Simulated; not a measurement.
System: spinel ZnGa2O4. Method: r²SCAN+rVV10 (PAW).

Settings: plane-wave cutoff 560 eV, 8×8×8 k mesh, Fermi–Dirac smearing 0.01 eV, scalar-relativistic PAW data made under PBE.

The volume scan:

```csv
V (Å³/atom),E − E_lowest (meV/atom),P (GPa)
9.826,11.14,9.05
10.031,2.68,4.28
10.236,0.00,-0.01
10.440,2.49,-3.83
10.645,9.62,-7.27
```

Problem. Estimate the bulk modulus from the pressures at 10.031 and 10.440 Å³/atom, and compare it with a fit to all energies.

Solution. B = −V dP/dV. Between V = 10.031 and 10.440 Å³/atom, dP/dV = (-3.83 − (4.28))/(10.440 − 10.031) = -19.8 GPa per Å³/atom; at the midpoint 10.236 Å³/atom this gives B ≈ 203 GPa. The third-order Birch–Murnaghan fit gives V0 = 10.236 Å³/atom, B0 = 202 GPa, B′ = 4.5, which lies within 1 % of that estimate.

Shape and atoms are relaxed at each volume.

Measured, for comparison: equilibrium volume per atom 10.34 Å³/atom (temperature not stated, no zero-point or thermal correction; as tabulated in Errandonea et al. (2009), arXiv:1005.0264). Computed (rounded) less measured: equilibrium volume per atom -1.0 %. A static lattice is as a rule a little smaller and stiffer than an uncorrected measurement, which narrows the difference in the equilibrium volume per atom and would widen misses of the other sign.

Note: the bulk modulus comes from volumes at which shape and atoms were relaxed.

Static lattice: no zero-point or thermal effects.

The program is an electronic-structure code.
